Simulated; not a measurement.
# AlHO (singlet): from Hartree-Fock to the top rungs at distance O2–H3 = 1.726 Å, 6-31G, part 2 of 2

Gaussian basis; 6-31G, core rule «outside noble gas», up to 6 orbitals frozen. The steps go on from the part before.

## Step 9: CISDTQ

The input, in.yaml:

```yaml
crystal:
  periodic: [false, false, false]
  atoms:
    - {symbol: Al, position_ang: [0.000000, 0.000000, -1.691647]}
    - {symbol: O, position_ang: [0.000000, 0.000000, -0.017177]}
    - {symbol: H, position_ang: [0.000000, 0.000000, 1.708823]}
basis:
  gaussian: {orbitals: 6-31G}
correlation: {active_space: {ras: {orbitals: [5, 0, 13], electrons: 10, max_holes: 4, max_particles: 4}, fixed_orbitals: true}}
```

Run with:

```sh
$ dft run in.yaml --threads 1 --pin off --events-out ev --progress --plain --max-ram 2393MiB
```

Output:

```text
Functional definition: HF
  name "HF"
  cite "Fock, Z. Phys. 61, 126 (1930) doi:10.1007/BF01340294"
  parent pbe
  exchange = exact_x
  correlation = 0
246 factors; integrals over basis functions are off by at most 2.2e-4 eV
mean field evaluation 1: about -8625.7825 eV, gradient 4.6e1 eV
mean field evaluation 2: about -8625.7875 eV, gradient 4.6e1 eV
mean field evaluation 4: about -8630.7134 eV, gradient 2.4e0 eV
mean field evaluation 8: about -8630.7718 eV, gradient 8.1e-4 eV
mean field -8630.77184092 eV, -317.1750150066 hartree, gradient 6.1e-6 eV, S^2 0.000000; 0 other end points of the search recorded, 0 dependent functions left out
reference -8630.77184092 eV, -317.1750150066 hartree; 11, 11 occupied and 13, 13 virtual orbitals, 246 factors
state -8636.75971868 eV, -317.3950654555 hartree
Total energy: -8636.75971868 eV, -317.3950654555 hartree
```

Run time: 2.7 s. Hardware: 1 thread of Arm Neoverse V2, shared host.

From the report: 276,306 determinants.

## Step 10: CCSDTQ on RHF

Edit in.yaml of step 9 so:

```diff
@@ -8,2 +8,3 @@
   gaussian: {orbitals: 6-31G}
-correlation: {active_space: {ras: {orbitals: [5, 0, 13], electrons: 10, max_holes: 4, max_particles: 4}, fixed_orbitals: true}}
+magnetization: {spin_polarized: false}
+correlation: {method: ccsdtq, electrons: outside_noble_gas}
```

Launched as before.

Output, cut to the lines that bear on the results:

```text
Functional definition: HF
  name "HF"
  cite "Fock, Z. Phys. 61, 126 (1930) doi:10.1007/BF01340294"
  parent pbe
[...]
440 factors; integrals over basis functions are off by at most 1.2e-7 eV
[...]
mean field -8630.77207176 eV, -317.1750234899 hartree, gradient 7.3e-6 eV, S^2 0.000000; 0 other end points of the search recorded, 0 dependent functions left out; unrestricted orbitals would lower it
6 core orbitals not correlated: weight in the atoms' cores, before any rotation towards them, 1.000 or more for the frozen orbitals, at most 0.000 for the correlated occupied ones
reference -8630.77207176 eV, -317.1750234899 hartree; 5, 5 occupied and 13, 13 virtual orbitals, 440 factors
second order -5.26873208 eV of doubles, -0.00000000 eV of singles
cycle   1  -5.08147982 eV  change    1.9e-1 eV  update   1.5e-1
[...]
cycle  24  -6.06099058 eV  change   -2.6e-7 eV  update   1.8e-7
Total energy: -8636.83306234 eV, -317.3977607854 hartree
```

It took 8.5 s on 1 thread of Arm Neoverse V2, shared host.

From the report: correlation -6.0610 eV; T1 0.052; largest double amplitude 0.18.

## Step 11: CASSCF and MRCISD+Q, 2 electrons in 2 orbitals

Edit in.yaml of step 10 so:

```diff
@@ -8,3 +8,2 @@
   gaussian: {orbitals: 6-31G}
-magnetization: {spin_polarized: false}
-correlation: {method: ccsdtq, electrons: outside_noble_gas}
+correlation: {method: fic_mrcisd_q, electrons: outside_noble_gas, active_space: {window: {electrons: 2, orbitals: 2}}}
```

Launched as before.

Output, cut to the lines that bear on the results:

```text
Functional definition: HF
  name "HF"
  cite "Fock, Z. Phys. 61, 126 (1930) doi:10.1007/BF01340294"
  parent pbe
[...]
246 factors; integrals over basis functions are off by at most 2.2e-4 eV
[...]
mean field -8630.77184092 eV, -317.1750150066 hartree, gradient 6.1e-6 eV, S^2 0.000000; 0 other end points of the search recorded, 0 dependent functions left out; unrestricted orbitals would lower it
reference -8630.77184092 eV, -317.1750150066 hartree; 11, 11 occupied and 13, 13 virtual orbitals, 246 factors
state -8632.47604137 eV, -317.2376432178 hartree
contracted CI cycle   1: correlation 0.00000000 eV, 0.0000000000 hartree, residual 1.69e1 eV
contracted CI cycle   2: correlation -3.48160238 eV, -0.1279465274 hartree, residual 3.53e0 eV
contracted CI cycle   3: correlation -3.77033115 eV, -0.1385571143 hartree, residual 1.55e0 eV
contracted CI cycle   4: correlation -3.82884168 eV, -0.1407073366 hartree, residual 6.60e-1 eV
contracted CI cycle   5: correlation -3.84758297 eV, -0.1413960663 hartree, residual 5.49e-1 eV
contracted CI cycle   6: correlation -3.85442365 eV, -0.1416474563 hartree, residual 2.21e-1 eV
contracted CI cycle   7: correlation -3.85559223 eV, -0.1416904009 hartree, residual 9.47e-2 eV
contracted CI cycle   8: correlation -3.85578718 eV, -0.1416975652 hartree, residual 3.75e-2 eV
contracted CI cycle   9: correlation -3.85581806 eV, -0.1416987001 hartree, residual 1.43e-2 eV
contracted CI cycle  10: correlation -3.85582314 eV, -0.1416988868 hartree, residual 5.30e-3 eV
contracted CI cycle  11: correlation -3.85582380 eV, -0.1416989112 hartree, residual 2.02e-3 eV
contracted CI cycle  12: correlation -3.85582389 eV, -0.1416989144 hartree, residual 7.52e-4 eV
state -8632.47604137 eV, -317.2376432178 hartree; corrected -8636.74741028 eV, -317.3946131302 hartree
Total energy: -8636.74741028 eV, -317.3946131302 hartree
```

Run time: 0.27 s. Hardware: 1 thread of Arm Neoverse V2, shared host.

From the report: 4 determinants; active occupations 1.79, 0.21.

## Step 12: CASSCF and NEVPT2, 2 electrons in 2 orbitals

Edit in.yaml of step 11 so:

```diff
@@ -8,2 +8,2 @@
   gaussian: {orbitals: 6-31G}
-correlation: {method: fic_mrcisd_q, electrons: outside_noble_gas, active_space: {window: {electrons: 2, orbitals: 2}}}
+correlation: {method: sc_nevpt2, electrons: outside_noble_gas, active_space: {window: {electrons: 2, orbitals: 2}}}
```

Launched as before.

Output:

```text
Functional definition: HF
  name "HF"
  cite "Fock, Z. Phys. 61, 126 (1930) doi:10.1007/BF01340294"
  parent pbe
  exchange = exact_x
  correlation = 0
246 factors; integrals over basis functions are off by at most 2.2e-4 eV
mean field evaluation 1: about -8625.7825 eV, gradient 4.6e1 eV
mean field evaluation 2: about -8625.7875 eV, gradient 4.6e1 eV
mean field evaluation 4: about -8630.7134 eV, gradient 2.4e0 eV
mean field evaluation 8: about -8630.7718 eV, gradient 8.1e-4 eV
mean field -8630.77184092 eV, -317.1750150066 hartree, gradient 6.1e-6 eV, S^2 0.000000; 0 other end points of the search recorded, 0 dependent functions left out; unrestricted orbitals would lower it
reference -8630.77184092 eV, -317.1750150066 hartree; 11, 11 occupied and 13, 13 virtual orbitals, 246 factors
state -8632.47604137 eV, -317.2376432178 hartree
state -8632.47604137 eV, -317.2376432178 hartree; corrected -8636.19140052 eV, -317.3741801484 hartree
Total energy: -8636.19140052 eV, -317.3741801484 hartree
```

Run time: 0.15 s. Hardware: 1 thread of Arm Neoverse V2, shared host.

From the report: 4 determinants; active occupations 1.79, 0.21.

## Step 13: Full CI

Edit in.yaml of step 12 so:

```diff
@@ -8,2 +8,2 @@
   gaussian: {orbitals: 6-31G}
-correlation: {method: sc_nevpt2, electrons: outside_noble_gas, active_space: {window: {electrons: 2, orbitals: 2}}}
+correlation: {method: fci, electrons: outside_noble_gas}
```

The command is unchanged.

Output:

```text
Functional definition: HF
  name "HF"
  cite "Fock, Z. Phys. 61, 126 (1930) doi:10.1007/BF01340294"
  parent pbe
  exchange = exact_x
  correlation = 0
440 factors; integrals over basis functions are off by at most 1.2e-7 eV
mean field evaluation 1: about -8625.7823 eV, gradient 4.6e1 eV
mean field evaluation 2: about -8625.7876 eV, gradient 4.6e1 eV
mean field evaluation 4: about -8630.7137 eV, gradient 2.4e0 eV
mean field evaluation 8: about -8630.7721 eV, gradient 8.1e-4 eV
mean field -8630.77207176 eV, -317.1750234899 hartree, gradient 7.3e-6 eV, S^2 0.000000; 0 other end points of the search recorded, 0 dependent functions left out; unrestricted orbitals would lower it
mean field evaluation 16: about -8631.6123 eV, gradient 3.8e-1 eV
6 core orbitals not correlated: weight in the atoms' cores, before any rotation towards them, 1.000 or more for the frozen orbitals, at most 0.000 for the correlated occupied ones
reference -8630.77207176 eV, -317.1750234899 hartree; 5, 5 occupied and 13, 13 virtual orbitals, 440 factors
state -8636.83438533 eV, -317.3978094042 hartree
Total energy: -8636.83438533 eV, -317.3978094042 hartree
```

Run time: 1.9 min. Hardware: 1 thread of Arm Neoverse V2, shared host; peak memory 1.2 GiB.

From the report: 18,367,552 determinants, symmetry A1.

## Step 14: Natural occupations

Natural occupations of the FCI state about the gap (report; correlated orbitals 1 to 10): 1.986, 1.950, 1.950, 1.902, 1.781, 0.231, 0.063, 0.063, 0.028, 0.012. The count of effectively unpaired electrons, Σ n²(2 − n)², is 0.41; a single determinant of this spin has 0.

## Step 15: All levels against the top one

The yardstick is full CI for this spin, exact in this basis with these frozen cores. Rows without a time come out of other runs: HF, MP2 and CCSD of CCSD(T), CCSDT of CCSDT(Q), CASSCF and MRCISD of the multireference runs.

Differences are taken before rounding.

| method | energy from the lowest RHF (kcal/mol) | from FCI (kcal/mol) | time |
| --- | --- | --- | --- |
| RHF | 0.00 | +139.81 |  |
| UHF | -19.48 | +120.33 |  |
| RMP2 | -121.50 | +18.31 |  |
| UMP2 | -107.03 | +32.78 |  |
| CISD | -119.33 | +20.47 | 0.39 s |
| RCCSD | -132.41 | +7.39 |  |
| UCCSD | -131.88 | +7.92 |  |
| RCCSD(T) | -138.06 | +1.74 | 0.21 s |
| UCCSD(T) | -136.60 | +3.20 | 1.1 s |
| BCCD(T) | -138.40 | +1.41 | 0.27 s |
| RCCSDT | -138.80 | +1.01 |  |
| UCCSDT | -138.72 | +1.09 |  |
| CISDTQ | -138.08 | +1.72 | 2.7 s |
| RCCSDT(Q) | -140.07 | -0.26 | 0.69 s |
| UCCSDT(Q) | -140.11 | -0.30 | 4.2 s |
| RCCSDTQ | -139.78 | +0.03 | 8.5 s |
| CASSCF pair | -39.30 | +100.51 |  |
| NEVPT2 pair | -124.98 | +14.83 | 0.15 s |
| MRCISD pair | -128.22 | +11.59 |  |
| MRCISD+Q pair | -137.80 | +2.01 | 0.27 s |
| FCI | -139.81 | 0 | 1.9 min |

Among the levels timed on like hardware and quicker than the yardstick, those that no quicker one beats, quickest first: NEVPT2 pair (0.15 s, +14.83 kcal/mol); RCCSD(T) (0.21 s, +1.74 kcal/mol); BCCD(T) (0.27 s, +1.41 kcal/mol); RCCSDT(Q) (0.69 s, -0.26 kcal/mol); RCCSDTQ (8.5 s, +0.03 kcal/mol). Runs this short are mostly start-up, so their order is noise.


## Step 16: Results

What follows sums up all 2 parts.

| quantity | value |
| --- | --- |
| FCI below the RHF energy | -6.0625 eV |
| RMP2 from FCI | +18.31 kcal/mol |
| UMP2 from FCI | +32.78 kcal/mol |
| RCCSD from FCI | +7.39 kcal/mol |
| RCCSD(T) from FCI | +1.74 kcal/mol |
| UCCSD(T) from FCI | +3.20 kcal/mol |
| RCCSDT(Q) from FCI | -0.26 kcal/mol |
| UCCSDT(Q) from FCI | -0.30 kcal/mol |
| NEVPT2 pair from FCI | +14.83 kcal/mol |
| MRCISD+Q pair from FCI | +2.01 kcal/mol |
| levels within 1 kcal/mol (43 meV) | RCCSDT(Q), UCCSDT(Q), RCCSDTQ |
| T1 diagnostic | 0.042 |
| effectively unpaired electrons | 0.41 |

What this shows: RCCSD(T) lands +1.74 kcal/mol from the yardstick (1.2 % of the correlation energy). CCSD(T) misses by +1.74 kcal/mol on the restricted determinant and by +3.20 kcal/mol on the unrestricted one; the two need not hold the same state or core. RCCSDT(Q), UCCSDT(Q) fall below full CI: unrestricted runs freeze a spin-polarised core, another one than full CI's, and coupled cluster isn't variational. The occupations show some static correlation. Of the multireference levels listed MRCISD+Q pair comes nearest in total energy (+2.01 kcal/mol), which doesn't show that its space is the better one. These misses are within one basis, not against nature.
